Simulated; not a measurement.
# AlBH (quartet): from Hartree-Fock to the top rungs at distance Al2–H3 = 1.239 Å, 6-31G, part 2 of 2

Gaussian basis; 6-31G, core rule «outside noble gas», up to 6 orbitals frozen. Earlier steps stand in the parts before.

### 12 CASSCF and MRCISD+Q, 5 electrons in 5 orbitals

Input file in.yaml:

```yaml
crystal:
  periodic: [false, false, false]
  atoms:
    - {symbol: B, position_ang: [0.000000, 0.000000, 1.704333]}
    - {symbol: Al, position_ang: [0.000000, 0.000000, -0.232667]}
    - {symbol: H, position_ang: [0.000000, 0.000000, -1.471667]}
basis:
  gaussian: {orbitals: 6-31G}
magnetization: {spin_polarized: false, initial_magnetization: 3}
correlation: {method: fic_mrcisd_q, electrons: outside_noble_gas, active_space: {window: {electrons: 5, orbitals: 5}}}
```

Started as:

```console
$ dft run in.yaml --threads 1 --pin off --events-out ev --progress --plain --max-ram 2393MiB
```

The log of the run:

```text
Functional definition: HF
  name "HF"
  cite "Fock, Z. Phys. 61, 126 (1930) doi:10.1007/BF01340294"
  parent pbe
  exchange = exact_x
  correlation = 0
296 factors; integrals over basis functions are off by at most 1.7e-4 eV
mean field evaluation 1: about -7262.3333 eV, gradient 7.6e0 eV
mean field evaluation 2: about -7262.3724 eV, gradient 7.7e0 eV
mean field evaluation 4: about -7263.6949 eV, gradient 1.7e0 eV
mean field evaluation 8: about -7263.7942 eV, gradient 3.9e-1 eV
mean field evaluation 16: about -7263.7988 eV, gradient 1.8e-6 eV
mean field evaluation 32: about -7263.7712 eV, gradient 5.5e-1 eV
mean field -7263.79878748 eV, -266.9396818602 hartree, gradient 1.9e-6 eV, S^2 3.750000; 4 other end points of the search recorded, 0 dependent functions left out
reference -7263.79878748 eV, -266.9396818602 hartree; 11, 8 occupied and 13, 16 virtual orbitals, 296 factors
state -7264.17048208 eV, -266.9533413850 hartree
contracted CI cycle   1: correlation 0.00000000 eV, 0.0000000000 hartree, residual 7.29e0 eV
contracted CI cycle   2: correlation -1.55986053 eV, -0.0573238170 hartree, residual 1.60e0 eV
contracted CI cycle   3: correlation -1.65635564 eV, -0.0608699471 hartree, residual 6.15e-1 eV
contracted CI cycle   4: correlation -1.66892046 eV, -0.0613316955 hartree, residual 2.74e-1 eV
contracted CI cycle   5: correlation -1.67099608 eV, -0.0614079735 hartree, residual 1.10e-1 eV
contracted CI cycle   6: correlation -1.67134720 eV, -0.0614208767 hartree, residual 4.88e-2 eV
contracted CI cycle   7: correlation -1.67141609 eV, -0.0614234084 hartree, residual 2.35e-2 eV
contracted CI cycle   8: correlation -1.67143397 eV, -0.0614240654 hartree, residual 9.66e-3 eV
contracted CI cycle   9: correlation -1.67143693 eV, -0.0614241742 hartree, residual 3.95e-3 eV
contracted CI cycle  10: correlation -1.67143740 eV, -0.0614241914 hartree, residual 1.39e-3 eV
contracted CI cycle  11: correlation -1.67143745 eV, -0.0614241932 hartree, residual 5.06e-4 eV
state -7264.17048208 eV, -266.9533413850 hartree; corrected -7265.96037310 eV, -267.0191186665 hartree
state -7264.05294537 eV, -266.9490219905 hartree
contracted CI cycle   1: correlation 0.00000000 eV, 0.0000000000 hartree, residual 7.85e0 eV
contracted CI cycle   2: correlation -1.62922267 eV, -0.0598728287 hartree, residual 1.98e0 eV
contracted CI cycle   3: correlation -1.75314195 eV, -0.0644267782 hartree, residual 6.80e-1 eV
contracted CI cycle   4: correlation -1.76865855 eV, -0.0649970027 hartree, residual 2.23e-1 eV
contracted CI cycle   5: correlation -1.77044432 eV, -0.0650626286 hartree, residual 1.03e-1 eV
contracted CI cycle   6: correlation -1.77075908 eV, -0.0650741958 hartree, residual 4.68e-2 eV
contracted CI cycle   7: correlation -1.77082599 eV, -0.0650766547 hartree, residual 1.59e-2 eV
contracted CI cycle   8: correlation -1.77083483 eV, -0.0650769799 hartree, residual 5.91e-3 eV
contracted CI cycle   9: correlation -1.77083576 eV, -0.0650770140 hartree, residual 2.36e-3 eV
contracted CI cycle  10: correlation -1.77083592 eV, -0.0650770196 hartree, residual 7.57e-4 eV
state -7264.05294537 eV, -266.9490219905 hartree; corrected -7265.94901103 eV, -267.0187011181 hartree
state -7264.17048208 eV, -266.9533413850 hartree; corrected -7265.96037310 eV, -267.0191186665 hartree
2 active orbitals were swapped for others, from the solution at -7264.05293924 eV, -266.9490217652 hartree to that at -7264.17047721 eV, -266.9533412060 hartree; typed "places" are swapped only where nearly empty or full, and so, without "given_window_search", are "orbital_numbers", "shells" and a window whose orbitals a file names under [Active]
Total energy: -7265.96037310 eV, -267.0191186665 hartree
```

It took 1.3 s on 1 thread of Arm Neoverse V1, shared host.

From the report: 11 determinants; active occupations 1.98, 1.00, 1.00, 1.00, 0.02.

### 13 CASSCF and NEVPT2, 5 electrons in 5 orbitals

Changes to in.yaml since step 12:

```diff
@@ -9,2 +9,2 @@
 magnetization: {spin_polarized: false, initial_magnetization: 3}
-correlation: {method: fic_mrcisd_q, electrons: outside_noble_gas, active_space: {window: {electrons: 5, orbitals: 5}}}
+correlation: {method: sc_nevpt2, electrons: outside_noble_gas, active_space: {window: {electrons: 5, orbitals: 5}}}
```

Launched as before.

The log of the run, shortened:

```text
Functional definition: HF
  name "HF"
  cite "Fock, Z. Phys. 61, 126 (1930) doi:10.1007/BF01340294"
  parent pbe
[...]
296 factors; integrals over basis functions are off by at most 1.7e-4 eV
[...]
mean field -7263.79878748 eV, -266.9396818602 hartree, gradient 1.9e-6 eV, S^2 3.750000; 4 other end points of the search recorded, 0 dependent functions left out
reference -7263.79878748 eV, -266.9396818602 hartree; 11, 8 occupied and 13, 16 virtual orbitals, 296 factors
state -7264.17048208 eV, -266.9533413850 hartree
state -7264.17048208 eV, -266.9533413850 hartree; corrected -7265.28138494 eV, -266.9941663119 hartree
state -7264.05294537 eV, -266.9490219905 hartree
state -7264.05294537 eV, -266.9490219905 hartree; corrected -7265.32989982 eV, -266.9959492010 hartree
state -7264.05294537 eV, -266.9490219905 hartree; corrected -7265.32989982 eV, -266.9959492010 hartree
WARN: the results are in doubt because another end's mean lies 0.118 eV lower, and its corrected mean 0.049 eV higher
Total energy: -7265.32989982 eV, -266.9959492010 hartree
In doubt: another end's mean lies 0.118 eV lower, and its corrected mean 0.049 eV higher
```

Run time: 0.81 s. Hardware: 1 thread of Arm Neoverse V1, shared host.

From the report: 25 determinants; active occupations 1.98, 1.00, 1.00, 1.00, 0.02. The program marks this result as in doubt; its last lines say why.

### 14 CASSCF and MRCISD+Q, 7 electrons in 9 orbitals

Changes to in.yaml since step 13:

```diff
@@ -9,2 +9,2 @@
 magnetization: {spin_polarized: false, initial_magnetization: 3}
-correlation: {method: sc_nevpt2, electrons: outside_noble_gas, active_space: {window: {electrons: 5, orbitals: 5}}}
+correlation: {method: fic_mrcisd_q, electrons: outside_noble_gas, active_space: {window: {electrons: 7, orbitals: 9}, shells: [{species: Al, l: s, shell: 3}, {species: Al, l: p, shell: 3}, {species: B, l: s, shell: 2}, {species: B, l: p, shell: 2}, {species: H, l: s, shell: 1}]}}
```

Launched as before.

The log of the run, shortened:

```text
Functional definition: HF
  name "HF"
  cite "Fock, Z. Phys. 61, 126 (1930) doi:10.1007/BF01340294"
  parent pbe
[...]
498 factors; integrals over basis functions are off by at most 8.3e-8 eV
[...]
mean field -7263.79898091 eV, -266.9396889685 hartree, gradient 3.0e-6 eV, S^2 3.750000; 2 other end points of the search recorded, 0 dependent functions left out
reference -7263.79898091 eV, -266.9396889685 hartree; 11, 8 occupied and 13, 16 virtual orbitals, 498 factors
state -7265.42573210 eV, -266.9994709721 hartree
contracted CI cycle   1: correlation 0.00000000 eV, 0.0000000000 hartree, residual 4.42e0 eV
contracted CI cycle   2: correlation -0.51270727 eV, -0.0188416446 hartree, residual 9.66e-1 eV
contracted CI cycle   3: correlation -0.53441890 eV, -0.0196395322 hartree, residual 2.23e-1 eV
contracted CI cycle   4: correlation -0.53555063 eV, -0.0196811226 hartree, residual 5.26e-2 eV
contracted CI cycle   5: correlation -0.53560755 eV, -0.0196832146 hartree, residual 1.16e-2 eV
contracted CI cycle   6: correlation -0.53561048 eV, -0.0196833221 hartree, residual 2.51e-3 eV
contracted CI cycle   7: correlation -0.53561062 eV, -0.0196833272 hartree, residual 5.81e-4 eV
state -7265.42573210 eV, -266.9994709721 hartree; corrected -7265.97035754 eV, -267.0194855881 hartree
Total energy: -7265.97035754 eV, -267.0194855881 hartree
Checks for a lower state left out: starts, orbital_swaps
```

Wall time 3.6 s (1 thread of Arm Neoverse V1, shared host); peak memory 0.31 GiB.

From the report: 1,184 determinants; active occupations 1.98, 1.95, 0.99, 0.98, 0.98, 0.04, 0.04, 0.04, 0.01.

### 15 CASSCF and NEVPT2, 7 electrons in 9 orbitals

Input file in.yaml:

```yaml
crystal:
  periodic: [false, false, false]
  atoms:
    - {symbol: B, position_ang: [0.000000, 0.000000, 1.704333]}
    - {symbol: Al, position_ang: [0.000000, 0.000000, -0.232667]}
    - {symbol: H, position_ang: [0.000000, 0.000000, -1.471667]}
basis:
  gaussian: {orbitals: 6-31G}
magnetization: {spin_polarized: false, initial_magnetization: 3}
correlation: {method: sc_nevpt2, electrons: outside_noble_gas, active_space: {window: {electrons: 7, orbitals: 9}, shells: [{species: Al, l: s, shell: 3}, {species: Al, l: p, shell: 3}, {species: B, l: s, shell: 2}, {species: B, l: p, shell: 2}, {species: H, l: s, shell: 1}]}}
```

Launched as before.

The log of the run:

```text
Functional definition: HF
  name "HF"
  cite "Fock, Z. Phys. 61, 126 (1930) doi:10.1007/BF01340294"
  parent pbe
  exchange = exact_x
  correlation = 0
498 factors; integrals over basis functions are off by at most 8.3e-8 eV
mean field evaluation 1: about -7262.3716 eV, gradient 7.7e0 eV
mean field evaluation 2: about -7262.3785 eV, gradient 7.7e0 eV
mean field evaluation 4: about -7263.6978 eV, gradient 1.7e0 eV
mean field evaluation 8: about -7263.7976 eV, gradient 2.9e-1 eV
mean field evaluation 16: about -7263.5834 eV, gradient 1.5e0 eV
mean field -7263.79898091 eV, -266.9396889685 hartree, gradient 3.0e-6 eV, S^2 3.750000; 2 other end points of the search recorded, 0 dependent functions left out
reference -7263.79898091 eV, -266.9396889685 hartree; 11, 8 occupied and 13, 16 virtual orbitals, 498 factors
state -7265.42573210 eV, -266.9994709721 hartree
state -7265.42573210 eV, -266.9994709721 hartree; corrected -7265.80121432 eV, -267.0132696894 hartree
Total energy: -7265.80121432 eV, -267.0132696894 hartree
Checks for a lower state left out: starts, orbital_swaps
```

It took 2.4 s on 1 thread of Arm Neoverse V1, shared host.

From the report: 1,184 determinants; active occupations 1.98, 1.95, 0.99, 0.98, 0.98, 0.04, 0.04, 0.04, 0.01.

### 16 Full CI

Input file in.yaml:

```yaml
crystal:
  periodic: [false, false, false]
  atoms:
    - {symbol: B, position_ang: [0.000000, 0.000000, 1.704333]}
    - {symbol: Al, position_ang: [0.000000, 0.000000, -0.232667]}
    - {symbol: H, position_ang: [0.000000, 0.000000, -1.471667]}
basis:
  gaussian: {orbitals: 6-31G}
magnetization: {spin_polarized: false, initial_magnetization: 3}
correlation: {method: fci, electrons: outside_noble_gas}
```

Launched as before.

The log of the run:

```text
Functional definition: HF
  name "HF"
  cite "Fock, Z. Phys. 61, 126 (1930) doi:10.1007/BF01340294"
  parent pbe
  exchange = exact_x
  correlation = 0
498 factors; integrals over basis functions are off by at most 8.3e-8 eV
mean field evaluation 1: about -7262.3716 eV, gradient 7.7e0 eV
mean field evaluation 2: about -7262.3785 eV, gradient 7.7e0 eV
mean field evaluation 4: about -7263.6978 eV, gradient 1.7e0 eV
mean field evaluation 8: about -7263.7976 eV, gradient 2.9e-1 eV
mean field evaluation 16: about -7263.5834 eV, gradient 1.5e0 eV
mean field -7263.79898091 eV, -266.9396889685 hartree, gradient 3.0e-6 eV, S^2 3.750000; 2 other end points of the search recorded, 0 dependent functions left out
mean field evaluation 32: about -7263.8285 eV, gradient 8.9e-3 eV
6 core orbitals not correlated: weight in the atoms' cores, before any rotation towards them, 1.000 or more for the frozen orbitals, at most 0.000 for the correlated occupied ones
reference -7263.79898091 eV, -266.9396889685 hartree; 5, 2 occupied and 13, 16 virtual orbitals, 498 factors
state -7265.97594835 eV, -267.0196910466 hartree
Total energy: -7265.97594835 eV, -267.0196910466 hartree
```

Run time: 3.7 s. Hardware: 1 thread of Arm Neoverse V1, shared host.

From the report: 331,072 determinants, symmetry A2.

### 17 How many determinants matter

Natural occupations of the FCI state about the gap (report; correlated orbitals 1 to 10): 1.970, 1.943, 0.990, 0.973, 0.973, 0.040, 0.039, 0.039, 0.011, 0.006. The count of effectively unpaired electrons, Σ n²(2 − n)², is 3.03; a single determinant of this spin has 3.

### 18 The ladder

The yardstick is full CI for this spin, exact in this basis with these frozen cores. Rows without a time come out of other runs: HF, MP2 and CCSD of CCSD(T), CCSDT of CCSDT(Q), CASSCF and MRCISD of the multireference runs. The times of RCCSD(T), UCCSD(T) include forces.

Differences are taken before rounding.

| method | energy from the lowest RHF (kJ/mol) | from FCI (kJ/mol) | time |
| --- | --- | --- | --- |
| RHF | 0.0 | +210.1 |  |
| UHF | -2.9 | +207.2 |  |
| RMP2 | -148.3 | +61.8 |  |
| UMP2 | -148.3 | +61.7 |  |
| CISD | -196.1 | +14.0 | 0.66 s |
| RCCSD | -201.7 | +8.3 |  |
| UCCSD | -201.8 | +8.2 |  |
| RCCSD(T) | -207.2 | +2.8 | 0.72 s |
| UCCSD(T) | -207.2 | +2.8 | 0.63 s |
| BCCD(T) | -207.1 | +3.0 | 0.63 s |
| RCCSDT | -209.4 | +0.7 |  |
| UCCSDT | -209.4 | +0.7 |  |
| CISDTQ | -209.8 | +0.2 | 4.6 s |
| RCCSDT(Q) | -209.9 | +0.2 | 2.1 s |
| UCCSDT(Q) | -209.9 | +0.2 | 1.9 s |
| RCCSDTQ | -210.0 | 0.0 | 12 s |
| UCCSDTQ | -210.1 | 0.0 | 12 s |
| CASSCF pair | -35.9 | +174.2 |  |
| MRCISD pair | -197.1 | +12.9 |  |
| MRCISD+Q pair | -208.6 | +1.5 | 1.3 s |
| CASSCF valence | -157.0 | +53.1 |  |
| NEVPT2 valence | -193.2 | +16.9 | 2.4 s |
| MRCISD valence | -208.7 | +1.4 |  |
| MRCISD+Q valence | -209.5 | +0.5 | 3.6 s |
| FCI | -210.1 | 0 | 3.7 s |

Among the levels timed on like hardware and quicker than the yardstick, those that no quicker one beats, quickest first: UCCSD(T) (0.63 s, +2.8 kJ/mol); MRCISD+Q pair (1.3 s, +1.5 kJ/mol); UCCSDT(Q) (1.9 s, +0.2 kJ/mol).

Not comparable, so not listed: CASSCF and NEVPT2, 5 electrons in 5 orbitals (they don't share determinant, frozen orbitals or solution with the rows shown, or repeat one).

### 19 What came out

This closing draws on all 2 parts.

```
                         quantity                                                                                                                                         value
         FCI below the RHF energy                                                                                                                                    -2.1772 eV
                    RMP2 from FCI                                                                                                                                  +61.8 kJ/mol
                    UMP2 from FCI                                                                                                                                  +61.7 kJ/mol
                   RCCSD from FCI                                                                                                                                   +8.3 kJ/mol
                RCCSD(T) from FCI                                                                                                                                   +2.8 kJ/mol
                UCCSD(T) from FCI                                                                                                                                   +2.8 kJ/mol
               RCCSDT(Q) from FCI                                                                                                                                   +0.2 kJ/mol
               UCCSDT(Q) from FCI                                                                                                                                   +0.2 kJ/mol
           MRCISD+Q pair from FCI                                                                                                                                   +1.5 kJ/mol
          NEVPT2 valence from FCI                                                                                                                                  +16.9 kJ/mol
        MRCISD+Q valence from FCI                                                                                                                                   +0.5 kJ/mol
levels within 1 kcal/mol (43 meV)  RCCSD(T), UCCSD(T), BCCD(T), RCCSDT, UCCSDT, CISDTQ, RCCSDT(Q), UCCSDT(Q), RCCSDTQ, UCCSDTQ, MRCISD+Q pair, MRCISD valence, MRCISD+Q valence
                    T1 diagnostic                                                                                                                                         0.028
   effectively unpaired electrons                                                                                                                                          3.03
```

RCCSD(T) lands +2.8 kJ/mol from the yardstick (1.4 % of the correlation energy). One determinant dominates. Of the multireference levels listed MRCISD+Q valence comes nearest in total energy (+0.5 kJ/mol), which doesn't show that its space is the better one. These misses are within one basis, not against nature; the frozen cores of restricted and unrestricted runs differ, which can shift their rows.

UCCSDT(Q) reaches 0.2 kJ/mol from the reference in 1.9 s, where FCI took 3.7 s; the quickest level in the cost chart, UCCSD(T), takes 0.63 s and misses by 2.8 kJ/mol.
